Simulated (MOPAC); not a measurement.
MOPAC input (PM6):

```
PM6 FORCE THERMO(298,298) PRECISE LET UHF MS=0.5 GEO-OK AUX(PRECISION=9) THREADS=1
C2H6N

C    -0.18306347 1   -0.11218649 1    1.25720878 1
N     0.10916961 1    0.50522245 1    0.06968234 1
C     0.01649439 1   -0.29024381 1   -1.17704914 1
H     0.10566607 1    0.33710494 1    2.18590396 1
H    -0.80587507 1   -0.98136433 1    1.30528803 1
H     0.89104941 1    1.15365146 1    0.07734139 1
H     0.81443488 1   -1.04426423 1   -1.27164022 1
H     0.06313424 1    0.38292281 1   -2.04814831 1
H    -0.95159146 1   -0.81863543 1   -1.22054807 1
```

Output:

```
 *******************************************************************************
 **                                                                           **
 **                              MOPAC v23.2.5                                **
 **                                                                           **
 *******************************************************************************
 ** MOPAC's Digital Object Identifier: https://doi.org/10.5281/zenodo.6511958 **
 **                                                                           **
 ** Please cite the open-source release paper for use of this MOPAC version:  **
 ** J. E. Moussa and J. J. P. Stewart (2026)                                  **
 ** MOPAC: An open-source semiempirical molecular orbital program             **
 ** J. Open Source Softw., 11(119), 8025, https://doi.org/10.21105/joss.08025 **
 *******************************************************************************

                              PM6 CALCULATION RESULTS

 *******************************************************************************
 *  PM6        - The PM6 Hamiltonian to be used
 *  GEO-OK     - OVERRIDE INTERATOMIC DISTANCE AND OTHER SAFETY CHECKS
 *  UHF        - UNRESTRICTED HARTREE-FOCK CALCULATION
 *  MS=        - IN MECI, MAGNETIC COMPONENT OF SPIN =  0.5
 *  LET        - OVERRIDE SOME SAFETY CHECKS
 *  PRECISE    - TIGHTER CRITERIA TO BE USED
 *  FORCE      - FORCE CALCULATION SPECIFIED
 *  AUX        - OUTPUT AUXILIARY INFORMATION
 *  THERMO     - THERMODYNAMIC QUANTITIES TO BE CALCULATED
 *******************************************************************************
PM6 FORCE THERMO(298,298) PRECISE LET UHF MS=0.5 GEO-OK AUX(PRECISION=9) THREADS=1
 C2H6N

   ATOM   CHEMICAL          X               Y               Z
  NUMBER   SYMBOL      (ANGSTROMS)     (ANGSTROMS)     (ANGSTROMS)

     1       C         -0.18306347  *  -0.11218649  *   1.25720878  *
     2       N          0.10916961  *   0.50522245  *   0.06968234  *
     3       C          0.01649439  *  -0.29024381  *  -1.17704914  *
     4       H          0.10566607  *   0.33710494  *   2.18590396  *
     5       H         -0.80587507  *  -0.98136433  *   1.30528803  *
     6       H          0.89104941  *   1.15365146  *   0.07734139  *
     7       H          0.81443488  *  -1.04426423  *  -1.27164022  *
     8       H          0.06313424  *   0.38292281  *  -2.04814831  *
     9       H         -0.95159146  *  -0.81863543  *  -1.22054807  *

          CARTESIAN COORDINATES

    NO.       ATOM           X           Y           Z

     1         C         -0.1831     -0.1122      1.2572
     2         N          0.1092      0.5052      0.0697
     3         C          0.0165     -0.2902     -1.1770
     4         H          0.1057      0.3371      2.1859
     5         H         -0.8059     -0.9814      1.3053
     6         H          0.8910      1.1537      0.0773
     7         H          0.8144     -1.0443     -1.2716
     8         H          0.0631      0.3829     -2.0481
     9         H         -0.9516     -0.8186     -1.2205

 General Reference for PM6:
 "Optimization of Parameters for Semiempirical Methods V: Modification of NDDO Approximations
 and Application to 70 Elements", J. J. P. Stewart, J. Mol. Mod., 13, 1173-1213 (2007)
 URL: https://link.springer.com/article/10.1007/s00894-007-0233-4
[...]
 FORCE CONSTANT      2.3247

 VIBRATION         17   17A          ATOM PAIR     ENERGY CONTRIBUTION    RADIAL
 FREQUENCY          2676.92         C 3 -- H 8         +57.9% ( 78.5%)     99.0%
 TRANSITION DIPOLE   0.5810         C 3 -- H 9         +36.8% ( 62.6%)     95.5%
 TRAVEL (Ang.)       0.2265         C 3 -- H 7          +3.9% ( 20.3%)     49.0%
 REDUCED MASS        0.4909         N 2 -- C 3          +1.0% ( 10.1%)      0.2%
 EFFECTIVE MASS      1.4564
 FORCE CONSTANT      2.0728

 VIBRATION         18   18A          ATOM PAIR     ENERGY CONTRIBUTION    RADIAL
 FREQUENCY          2745.74         C 1 -- H 4         +50.2% ( 73.1%)     98.8%
 TRANSITION DIPOLE   0.5602         C 1 -- H 5         +44.5% ( 68.8%)     98.2%
 TRAVEL (Ang.)       0.2272         N 2 -- H 6          +4.1% ( 20.9%)     99.7%
 REDUCED MASS        0.4757         C 1 -- N 2          +1.1% ( 11.0%)      0.5%
 EFFECTIVE MASS      1.5180
 FORCE CONSTANT      2.1130

 VIBRATION         19   19A          ATOM PAIR     ENERGY CONTRIBUTION    RADIAL
 FREQUENCY          2766.66         C 3 -- H 9         +36.7% ( 58.3%)     96.3%
 TRANSITION DIPOLE   0.3681         C 3 -- H 8         +36.5% ( 58.2%)     96.2%
 TRAVEL (Ang.)       0.2727         C 3 -- H 7         +25.7% ( 48.8%)     94.0%
 REDUCED MASS        0.3278         N 2 -- H 6          +0.7% (  8.0%)     80.8%
 EFFECTIVE MASS      1.1298
 FORCE CONSTANT      1.4783

 VIBRATION         20   20A          ATOM PAIR     ENERGY CONTRIBUTION    RADIAL
 FREQUENCY          2797.50         C 1 -- H 4         +42.5% ( 64.6%)     97.1%
 TRANSITION DIPOLE   0.5193         C 1 -- H 5         +29.1% ( 53.5%)     94.2%
 TRAVEL (Ang.)       0.2686         N 2 -- H 6         +27.3% ( 51.8%)     99.7%
 REDUCED MASS        0.3341         C 1 -- N 2          +0.8% (  9.1%)     85.0%
 EFFECTIVE MASS      1.2760
 FORCE CONSTANT      1.5405

 VIBRATION         21   21A          ATOM PAIR     ENERGY CONTRIBUTION    RADIAL
 FREQUENCY          2809.64         N 2 -- H 6         +67.9% ( 82.2%)     99.7%
 TRANSITION DIPOLE   0.8456         C 1 -- H 5         +24.6% ( 49.5%)     98.5%
 TRAVEL (Ang.)       0.2196         C 1 -- H 4          +5.3% ( 22.9%)     80.0%
 REDUCED MASS        0.4977         C 3 -- H 9          +1.0% (  9.7%)     98.2%
 EFFECTIVE MASS      1.3569
 FORCE CONSTANT      2.3148

      SYMMETRY NUMBER FOR POINT-GROUP C1  =  1

          SYSTEM IS A GROUND STATE

 C2H6N

          MOLECULE IS NOT LINEAR

          THERE ARE 21 GENUINE VIBRATIONS IN THIS SYSTEM
          THIS THERMODYNAMICS CALCULATION IS LIMITED TO
          MOLECULES WHICH HAVE NO INTERNAL ROTATIONS

                    CALCULATED THERMODYNAMIC PROPERTIES
                                          *
   TEMP. (K)   PARTITION FUNCTION   H.O.F.    ENTHALPY  HEAT CAPACITY ENTROPY
                                   KCAL/MOL   CAL/MOLE    CAL/K/MOL  CAL/K/MOL

 298.00  VIB.     0.3552D+01                  1063.9085     8.3514     6.0891
         ROT.     0.1485D+05                   888.2803     2.9808    22.0699
         INT.     0.5276D+05                  1952.1888    11.3322    28.1590
         TRA.     0.2829D+27                  1480.4672     4.9680    37.2737
         TOT.                       16.188    3432.6560    16.3002    65.4327

   *: NOTE: HEATS OF FORMATION ARE RELATIVE TO THE
            ELEMENTS IN THEIR STANDARD STATE AT 298K
              (=  Standard Enthalpy of Formation).

            Hvib:  Zero-point energy is not included.
                   frequencies of less than zero cm-1 are not included.
            Hrot = (3/2)RT
            Htra = (3/2)RT + pV = (5/2)RT

            Heat capacity is Cp, not Cv

          For more information, see: HTTP://OpenMOPAC.net/Manual/thermochemistry.html

           FORCE CONSTANT IN CARTESIAN COORDINATES (Millidynes/A)

    ATOM   CHEMICAL       X               Y               Z
   NUMBER   SYMBOL  FORCE CONSTANT  FORCE CONSTANT  FORCE CONSTANT

      1       C       10.042767        6.439884        1.852173
      2       N       10.905939        8.023180        2.418316
      3       C        6.830043        7.221404        6.021293
      4       H        1.765510        3.008466        0.429430
      5       H        1.879892        2.729477        0.649632
      6       H        1.801770        2.609510        1.395480
      7       H        0.605296        1.558915        3.153259
      8       H        3.927326        0.788117        0.652828
      9       H        1.064774        1.993097        2.331363

 **********************
 *                    *
 * JOB ENDED NORMALLY *
 *                    *
 **********************

 == MOPAC DONE ==
```
